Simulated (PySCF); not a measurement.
Molecule: SMILES ClCCl, CH₂Cl₂.

Numbering as in the mapped SMILES `[Cl:1][CH2:2][Cl:3]`; H(Xn) means a hydrogen on atom n.

Spin–spin couplings on one PBE0-D3(BJ)/def2-SVP geometry, PySCF 2.14.0 with density-fitted response routines, gas phase, non-relativistic, equivalent pairs averaged; isotopes 1H; functional B3LYP.

Reference values (Hz): 2J(H(C2),H(C2)) = -7.5 (measured; UCL NMR lecture notes, Spin-Spin Coupling (L3_3_97)).

Q: How do the couplings (Hz) change with the basis set? Times are CPU seconds on shared hosts with different chips, so compare them loosely. Far from the basis limit: pcJ-0, 6-31G*, def2-TZVP, cc-pVTZ.

A: 
```tsv
basis set	functions	2J(H(C2),H(C2))	abs. error	core-s
pcJ-0	53	-8.3	0.8	2
6-31G*	54	-9.9	2.4	2
pcJ-1	109	-8.2	0.7	3.5
def2-TZVP	117	-7.3	0.2	4.9
cc-pVTZ	126	-6.2	1.3	5.2
pcJ-2	207	-8.5	1.0	11
aug-cc-pVTZ-J	222	-9.3	1.8	12
```

Errors compare magnitudes, without vibrational corrections. Closest: def2-TZVP; furthest: 6-31G*.

The Fermi-contact term samples the wavefunction at the nucleus, which is why sets with added tight s functions (names with J) are made for couplings. Agreement of an ordinary basis with the reference is then largely a cancellation of errors.

Hardware used for the timed runs behind this: one thread of Arm Neoverse V1 or Arm Neoverse V2. The machines were shared with other jobs.
